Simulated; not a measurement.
Nb, first-principles data

Nb:
```xyz
1
Lattice="-1.6350 1.6350 1.6350 1.6350 -1.6350 1.6350 1.6350 1.6350 -1.6350" Properties=species:S:1:pos:R:3 pbc="T T T"
Nb     0.0000     0.0000     0.0000
```

Space group Im-3m (No. 229), bcc (W type); conventional cell a = b = c = 3.2701 Å, α = β = γ = 90.00°.

Method: PBEsol (plane waves, PAW). Geometry: relaxed at this level of theory. Other levels are named where they apply.

Cell and energy:

* **Volume per atom**: 17.48 Å³
* **Density**: 8.82 g/cm³

Electronic structure:

- Electronic character = metallic (no gap)
- Density of states at the Fermi level = 1.4 states/eV per atom (mean over ±0.08 eV)

Mechanics:

- Bulk modulus (Birch–Murnaghan fit) = 181 GPa
- Pressure derivative B′ = 3.8
- Elastic constants (relaxed ions, GPa) = C11 = 265, C12 = 142, C44 = 15.7
- Mechanical stability = stable (all eigenvalues of C positive)
- Hill bulk and shear moduli = 183 and 28.2 GPa
- Young's modulus = 80.4 GPa
- Poisson's ratio = 0.43
- Debye temperature from the elastic constants = 233 K

Measured values beside these (the calculation is for a static lattice, so differences also hold thermal and zero-point effects unless the basis says static lattice):

```tsv
quantity	measured	PBEsol	basis and source
a (Å)	3.294	3.270	static lattice; 0 K; static lattice: zero-point anharmonic expansion removed; as given in Daniel Mejia-Rodriguez, S. B. Trickey, Physical review. B. (2018), arXiv:1807.09216
B₀ (GPa)	173	181	static lattice; 0 K; 0 K value with the zero-point phonon effect removed; as given in Daniel Mejia-Rodriguez, S. B. Trickey, Physical review. B. (2018), arXiv:1807.09216
C11 (GPa)	253	265	0 K or low temperature; 4 K; as given in Rui Wang, Xiaoxiao Ma, Linfeng Zhang et al., Physical Review Materials (2022), arXiv:2209.12322
C12 (GPa)	133	142	0 K or low temperature; 4 K; as given in Rui Wang, Xiaoxiao Ma, Linfeng Zhang et al., Physical Review Materials (2022), arXiv:2209.12322
C44 (GPa)	30.8	15.7	0 K or low temperature; 4 K; as given in Rui Wang, Xiaoxiao Ma, Linfeng Zhang et al., Physical Review Materials (2022), arXiv:2209.12322
```

The cell was relaxed with PBEsol under the symmetry of its start. No spin polarisation was allowed. As this level gives no gap, shear constants depend on the k-mesh and smearing (Fermi–Dirac, 0.1 eV here). On the denser mesh and wider smearing of the elastic run this cell carries a stress of 0.5 GPa. Spin–orbit coupling is left out wherever it is not named.

Potentials: the later of the program's two PAW sets.
